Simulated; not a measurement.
We consider chalcopyrite AgAlSe₂, described by BLYP (plane waves, PAW).

Run with plane-wave cutoff 520 eV, 8×8×8 k mesh, Fermi–Dirac smearing 0.01 eV, no spin polarisation, scalar-relativistic PAW data made under PBE.

Cell (relaxed at this level):

```cif
data_Ag2Al2Se4
_chemical_formula_sum 'Al2 Ag2 Se4'
_space_group_name_H-M_alt 'P 1'
_space_group_IT_number 1
_cell_length_a 7.12895
_cell_length_b 7.12895
_cell_length_c 7.12895
_cell_angle_alpha 128.906
_cell_angle_beta 128.906
_cell_angle_gamma 75.161
loop_
_space_group_symop_operation_xyz
  'x, y, z'
loop_
_atom_site_label
_atom_site_type_symbol
_atom_site_fract_x
_atom_site_fract_y
_atom_site_fract_z
_atom_site_occupancy
Al1 Al 0.50000 0.50000 0.00000 1
Al2 Al 0.25000 0.75000 0.50000 1
Ag1 Ag 0.00000 0.00000 0.00000 1
Ag2 Ag 0.75000 0.25000 0.50000 1
Se1 Se 0.87500 0.83426 0.45926 1
Se2 Se 0.16574 0.62500 0.04074 1
Se3 Se 0.37500 0.41574 0.54074 1
Se4 Se 0.58426 0.12500 0.95926 1
```

What does this level give for the bulk modulus B0, band gap and pressure derivative B′ of the bulk modulus?


- bulk modulus B0 = 45.1 GPa
- band gap = 1.00 eV
- pressure derivative B′ of the bulk modulus = 4.8

Measured, for comparison: band gap 2.55 eV (temperature not stated, not corrected to a static lattice, direct or pseudo-direct at Γ; as tabulated in Ghosh et al. (2024), arXiv:2401.16805).

Note: the cell is over a tenth larger than the published one: the level's own overestimate first of all, though another phase or state, or a fault of the published cell, is possible; the bulk modulus comes from volumes at which shape and atoms were relaxed.

Spin–orbit coupling is not included.

Static lattice: no zero-point or thermal effects.

The program is a code for electronic structure.
